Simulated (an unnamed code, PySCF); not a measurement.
**Ladder of methods for the lattice constant a of zinc-blende GaP**

Reference value: 5.439 Å (measured, static lattice: zero-point anharmonic expansion removed; as tabulated in Mejia-Rodriguez and Trickey (2018), arXiv:1807.09216).

**Question.** Put these levels in order of the lattice constant a that they give for zinc-blende GaP, smallest first: Hartree–Fock (unnamed code), LC-ωPBE (unnamed code), MP2 (PySCF).

**Answer.** LC-ωPBE (5.381 Å), MP2 (5.493 ± 0.02 Å), Hartree–Fock (5.548 Å)

Errors against the reference: LC-ωPBE -1.07 %, Hartree–Fock +2.00 %, MP2 +0.99 %. The MP2 run leaves the Ga 3d shell out of the correlation, so its error isn't that of MP2 alone.

A ± on a computed value is a rough bar: the spread of its extrapolation, a floor set from checks against published values, or a statistical error. The unnamed code's density-functional and Hartree–Fock values are scalar-relativistic unless marked +SOC, with PAW data made under PBE.

Differences are worked out from the printed values.
